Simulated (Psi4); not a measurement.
# CHFO (formyl fluoride): M06-2X/def2-TZVPP

What is the vertical ionisation energy of CHFO (formyl fluoride) at M06-2X/def2-TZVPP? 

The results are computed with Psi4 1.11.

1 further run of the same task is left out (set aside as unsound or not needed).

**The experiment to reproduce.**

NIST CCCBDB quotes, for the gas: dipole moment 2.02 D.

How close the calculation comes is told below.

**1. The system as given**

The species is CHFO (4 atoms), meant as a singlet with charge 0. SMILES: `O=CF`. Geometry: relaxed at PBE0-D4/def2-TZVP.

Bond lengths: O1–C2 1.174 Å, C2–F3 1.336 Å, C2–H4 1.097 Å. Angles: O1–C2–F3 122.9°, O1–C2–H4 127.8°, F3–C2–H4 109.3°.

**2. A single-point energy at M06-2X/def2-TZVPP**

Input file chfo.json:

```json
{
 "schema_name": "qcschema_input",
 "schema_version": 1,
 "molecule": {
  "schema_name": "qcschema_molecule",
  "schema_version": 2,
  "symbols": ["O", "C", "F", "H"],
  "geometry": [-1.68060903, 0.3801751, 1.5642019, -0.08768329, 0.12759431, 0.04085588, 1.10586773, -2.06322188, -0.34359, 0.6624246, 1.55547137, -1.26148667],
  "molecular_charge": 0,
  "molecular_multiplicity": 1,
  "fix_symmetry": "c1"
 },
 "driver": "energy",
 "model": {
  "method": "m06-2x",
  "basis": "def2-TZVPP"
 },
 "keywords": {
  "puream": true,
  "e_convergence": 1e-09,
  "d_convergence": 1e-08,
  "scf_type": "pk",
  "dft_radial_points": 99,
  "dft_spherical_points": 590,
  "scf_properties": ["QUADRUPOLE", "LOWDIN_CHARGES", "MAYER_INDICES"]
 }
}
```

Launch:

```
$ psi4 --qcschema chfo.json -n 1 --memory 2200MB
```

stdout:

```text
[...]
  Running in c1 symmetry.
[...]
  Nuclear repulsion =   67.665503844173571
[...]
  Multiplicity = 1
[...]
  Nalpha       = 12
  Nbeta        = 12
[...]
    Number of basis functions: 107
[...]
   @RKS iter   1:  -213.68927244690201   -4.04530e-01   4.87683e-03 DIIS/ADIIS
[...]
   @RKS iter  11:  -213.78352250232726   -2.87059e-12   3.28090e-09 DIIS
[...]
    Orbital Energies [Eh]
    ---------------------
    Doubly Occupied:
       1A    -25.288564     2A    -19.668274     3A    -10.724071
       4A     -1.414139     5A     -1.224351     6A     -0.769085
       7A     -0.669251     8A     -0.611891     9A     -0.603231
      10A     -0.518163    11A     -0.477827    12A     -0.414601
[...]
  @RKS Final Energy:  -213.78352250232726
   => Energetics <=
    Nuclear Repulsion Energy =             67.6655038441735712
    One-Electron Energy =                -428.2925961020289378
    Two-Electron Energy =                 158.7426913620519429
    DFT Exchange-Correlation Energy =     -11.8991216065238632
    Empirical Dispersion Energy =           0.0000000000000000
    VV10 Nonlocal Energy =                  0.0000000000000000
    Total Energy =                       -213.7835225023272585
[...]
 Multipole Moments:
 ------------------------------------------------------------------------------------
     Multipole            Electronic (a.u.)      Nuclear  (a.u.)        Total (a.u.)
 ------------------------------------------------------------------------------------
 L = 1.  Multiply by 2.5417464519 to convert [e a0] to [Debye]
 Dipole X            :          0.6536330           -0.2277781            0.4258549
 Dipole Y            :         -1.3757918            1.8022228            0.4264311
 Dipole Z            :         -0.1439646           -0.4500990           -0.5940636
 Magnitude           :                                                    0.8462313
 L = 2.  Multiply by 1.3450342976 to convert [e a0^2] to [Debye ang]
 Quadrupole XX       :        -46.3419562           33.6199556          -12.7220006
 Quadrupole XY       :         27.8248042          -26.5466823            1.2781219
[...]
```

The result, in JSON:

```text
{
 "driver": "energy",
 "model": {
  "method": "m06-2x",
  "basis": "def2-TZVPP"
 },
 "success": true,
 "return_result": -213.78352250232726,
 "properties": {
  "calcinfo_nbasis": 107,
  "calcinfo_nmo": 107,
  "calcinfo_nalpha": 12,
  "calcinfo_nbeta": 12,
  "calcinfo_natom": 4,
  "nuclear_repulsion_energy": 67.66550384417357,
  "return_energy": -213.78352250232726,
  "scf_one_electron_energy": -428.29259610202894,
  "scf_two_electron_energy": 158.74269136205194,
  "scf_xc_energy": -11.899121606523863,
  "scf_dipole_moment": [0.4258548603873791, 0.42643106857762914, -0.5940636055983755],
  "scf_total_energy": -213.78352250232726,
  "scf_iterations": 11
 }
}
```

Run time: 16 s. Hardware: 1 thread of Intel Xeon 6975P-C (Granite Rapids), shared host; peak memory 0.98 GiB.

**3. The doublet cation: energy and forces at UM06-2X/def2-TZVPP**

Input file calc.py:

```python
import psi4

psi4.set_memory(2200000000)
psi4.set_num_threads(1)
psi4.set_output_file('output.dat', False)

molecule = psi4.geometry("""
1 2
O     -1.68060903     0.38017510     1.56420190
C     -0.08768329     0.12759431     0.04085588
F      1.10586773    -2.06322188    -0.34359000
H      0.66242460     1.55547137    -1.26148667
units au
symmetry c1
no_reorient
no_com
""")

psi4.set_options({
    'reference': 'uks',
    'puream': True,
    'e_convergence': 1e-09,
    'd_convergence': 1e-08,
    'scf_type': 'pk',
    'dft_radial_points': 99,
    'dft_spherical_points': 590,
    'maxiter': 100,
})

e_tot, wfn = psi4.gradient('m06-2x/def2-TZVPP', molecule=molecule, return_wfn=True)
print('gradient / Eh bohr^-1')
print(e_tot.np.round(6))
print(f'energy = {wfn.energy():.10f} Eh')
```

Launch:

```
$ python calc.py
```

output.dat:

```text
[...]
  Running in c1 symmetry.
[...]
  Nuclear repulsion =   67.665503844173571
[...]
  Multiplicity = 2
[...]
  Nalpha       = 12
  Nbeta        = 11
[...]
    Number of basis functions: 107
[...]
   @UKS iter   1:  -213.25546025648552    2.92821e-02   2.96506e-03 ADIIS/DIIS
[...]
   @UKS iter  15:  -213.31627948884562   -1.96110e-12   3.59543e-09 DIIS
[...]
   @S^2 Observed:                7.582163595E-01
[...]
    Orbital Energies [Eh]
    ---------------------
    Alpha Occupied:
       1A    -25.621902     2A    -20.135921     3A    -11.084639
       4A     -1.744027     5A     -1.657428     6A     -1.106879
       7A     -1.033654     8A     -0.995296     9A     -0.953036
      10A     -0.865971    11A     -0.850800    12A     -0.829033
    Alpha Virtual:
      13A     -0.328680    14A     -0.147630    15A     -0.125336
      16A     -0.098104    17A     -0.025797    18A      0.017865
      19A      0.053038    20A      0.154900    21A      0.173836
      22A      0.223165    23A      0.249135    24A      0.266222
      25A      0.316580    26A      0.355757    27A      0.408983
[...]
  @UKS Final Energy:  -213.31627948884562
   => Energetics <=
    Nuclear Repulsion Energy =             67.6655038441735712
    One-Electron Energy =                -419.6458589195904096
    Two-Electron Energy =                 150.3543194426320611
    DFT Exchange-Correlation Energy =     -11.6902438560608690
    Empirical Dispersion Energy =           0.0000000000000000
    VV10 Nonlocal Energy =                  0.0000000000000000
    Total Energy =                       -213.3162794888456233
[...]
 Multipole Moments:
 ------------------------------------------------------------------------------------
     Multipole            Electronic (a.u.)      Nuclear  (a.u.)        Total (a.u.)
 ------------------------------------------------------------------------------------
 L = 1.  Multiply by 2.5417464519 to convert [e a0] to [Debye]
 Dipole X            :          3.1902183           -3.3557378           -0.1655195
 Dipole Y            :         13.6741209          -13.2065589            0.4675620
 Dipole Z            :         -8.4135680            8.4049538           -0.0086142
 Magnitude           :                                                    0.4960697
[...]
  -Total Gradient:
     Atom            X                  Y                   Z
    ------   -----------------  -----------------  -----------------
       1        0.047421691359    -0.008974436236    -0.044800177314
       2       -0.088512153383     0.071550134550     0.062894728293
       3        0.034110888544    -0.045640914102    -0.017405713183
       4        0.006941667128    -0.016944216076    -0.000646749160
[...]
```

On the terminal:

```text
gradient / Eh bohr^-1
[[ 0.047422 -0.008974 -0.0448  ]
 [-0.088512  0.07155   0.062895]
 [ 0.034111 -0.045641 -0.017406]
 [ 0.006942 -0.016944 -0.000647]]
energy = -213.3162794888 Eh
```

It took 36 s on 1 thread of Intel Xeon 6975P-C (Granite Rapids), shared host; peak memory 0.98 GiB.

**4. Outcome**

Level: M06-2X/def2-TZVPP.

| quantity | value |
| --- | --- |
| singlet CHFO: total energy | -213.78352 Eh |
| singlet CHFO: dipole moment | 2.15 D |
| singlet CHFO: HOMO energy | -11.28 eV |
| singlet CHFO: LUMO energy | 0.26 eV |
| singlet CHFO: HOMO–LUMO gap | 11.54 eV |
| doublet cation: total energy | -213.31628 Eh |
| doublet cation: HOMO energy (highest over α and β) | -22.56 eV |
| doublet cation: LUMO energy (lowest over α and β) | -14.08 eV |
| doublet cation: ⟨S²⟩ | 0.758 |
| doublet cation: largest force on an atom | 6.687 eV/Å |
| vertical ionisation energy (to the doublet cation) | 12.714 eV |

In words: Removing an electron at fixed nuclei costs 12.71 eV (1227 kJ/mol). −ε(HOMO) before ionisation, 11.28 eV, is 1.43 eV below this ionisation energy. At M06-2X/def2-TZVPP: The measured dipole moment is 2.02 D (NIST CCCBDB); the computed value is 0.13 D (6 %) too high.
